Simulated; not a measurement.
For rock-salt SrSe, LDA (PAW) gives:

```
Property                               Result
-----------------------------  --------------
lattice constant a                    6.122 Å
bulk modulus B0                      50.0 GPa
cohesive energy                  4.83 eV/atom
band gap at the measured cell         2.03 eV
enthalpy of formation          -2.127 eV/atom
```

### Question
What does PBE0 (PAW) give for the same quantities?

### Answer

- lattice constant a: 6.269 Å (rises by 2.4 %)
- bulk modulus: 44.0 GPa (decreases by 12 %)
- cohesive energy: 4.25 eV/atom (falls by 0.58 eV/atom)
- band gap at the measured cell: 3.72 eV (goes up by 1.69 eV)
- formation enthalpy: -2.290 eV/atom (moves by -0.163 eV/atom)

For comparison: lattice constant a 6.234 Å (measured, room temperature, no zero-point or thermal correction; as tabulated in Lucero et al. (2012), arXiv:1111.4515); formation enthalpy -1.999 eV/atom (measured, 298 K, copied from a table, unchecked, no zero-point or thermal correction; as tabulated in the CRC Handbook).

Changes are worked out from the printed values.

Unless a cell is named, each level is at its own relaxed cell (LDA 28.68, PBE0 30.80 Å³/atom).

Spin–orbit coupling is included only where a level's name says +SOC; with heavier elements it mostly lowers gaps and can invert bands. Density-functional gaps are differences of (generalised) Kohn–Sham levels.

The program's density-functional and Hartree–Fock values are scalar-relativistic unless marked +SOC, with PAW data made under PBE.
